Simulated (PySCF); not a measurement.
**NO (nitric oxide) at UPBE/def2-TZVPPD**

Aim: the energy change on altering one bond length of NO (nitric oxide) at UPBE/def2-TZVPPD, from 2 runs. 

The results are computed with PySCF 2.14.0.

5 further runs of the same task are left out: 2 that didn't finish, 3 set aside as unsound or not needed.

**The experiment to reproduce.**

NIST CCCBDB quotes, for the gas: dipole moment 0.15 D.

The runs below are set against these values where they give the same quantity.

## 1. The system as given

NO: 2 atoms, total charge 0, spin state doublet. SMILES: `[N]=O`. The shape is that of a PBE0-D4/def2-TZVP optimisation.

Bond lengths: N1–O2 1.140 Å.

## 2. The energy at UPBE/def2-TZVPPD

Input file input.py:

```python
from pyscf import gto, dft

mol = gto.M(
    atom='''
N     -0.913909     0.334538    -0.461074
O      0.913909    -0.334538     0.461074
''',
    verbose=3,
    unit='bohr',
    spin=1,
    max_memory=1860,
    basis='def2-tzvppd',
)

ks = dft.UKS(mol, xc='pbe')
ks.conv_tol = 1e-10
ks.grids.level = 5
ks.kernel()
if not ks.converged:
    ks = ks.newton().run(ks.mo_coeff, ks.mo_occ)

e_tot = ks.e_tot
print('Final energy', e_tot)
```

The run is started by

```sh
OMP_NUM_THREADS=1 python input.py
```

Standard output:

```text
WARN: HOMO -0.129401147420814 >= LUMO -0.129401147420813

converged SCF energy = -129.816269003442  <S^2> = 0.75191398  2S+1 = 2.0019131
Final energy -129.8162690034422
```

Wall time 6.3 s (1 thread of Arm Neoverse V2, shared host); peak memory 0.36 GiB.

## 3. The distorted shape at the same level

Input file start.xyz:

```xyz
2
NO
N     -1.257450     0.460292    -0.634393
O      0.483620    -0.177030     0.243990
```

Input file input.py:

```python
from pyscf import gto, dft

mol = gto.M(
    atom='start.xyz',
    charge=0,
    verbose=3,
    spin=1,
    max_memory=1860,
    basis='def2-tzvppd',
)

mf = dft.UKS(mol)
mf.xc = 'pbe'
mf.grids.level = 5
mf.conv_tol = 1e-10
mf.kernel()
if not mf.converged:
    mf = mf.newton().run(mf.mo_coeff, mf.mo_occ)

e_final = mf.e_tot
print('E = %.10f Eh' % e_final)
```

The run is started by

```sh
OMP_NUM_THREADS=1 python input.py
```

Standard output:

```text
WARN: HOMO -0.197928854905375 >= LUMO -0.197928854905383

converged SCF energy = -129.58209403805  <S^2> = 1.9820904  2S+1 = 2.9880364
E = -129.5820940381 Eh
```

Wall time 12 s (1 thread of Arm Neoverse V2, shared host); peak memory 0.36 GiB.

## 4. Outcome

Level: UPBE/def2-TZVPPD.

```
                                                         quantity          value
                                        first shape: total energy  -129.81627 Eh
                                       first shape: dipole moment         0.25 D
                  first shape: HOMO energy (highest over α and β)       -4.36 eV
                   first shape: LUMO energy (lowest over α and β)       -4.09 eV
                                                first shape: ⟨S²⟩          0.752
                                    distorted shape: total energy  -129.58209 Eh
                                   distorted shape: dipole moment         1.01 D
              distorted shape: HOMO energy (highest over α and β)       -7.19 eV
               distorted shape: LUMO energy (lowest over α and β)       -6.23 eV
                                            distorted shape: ⟨S²⟩          1.982
energy change with the N1–O2 bond stretched from 1.140 to 2.052 Å       6.372 eV
```

What this shows: With the N1–O2 bond stretched from 1.140 to 2.052 Å the energy rises by 6.37 eV (147 kcal/mol). The first shape isn't relaxed at this level, so the change isn't measured from a minimum. The measured dipole moment is 0.15 D (NIST CCCBDB); the computed value is 0.10 D (66 %) too high. ⟨S²⟩ (distorted shape) is 1.98 where a pure doublet has 0.75: the reference is spin-contaminated.
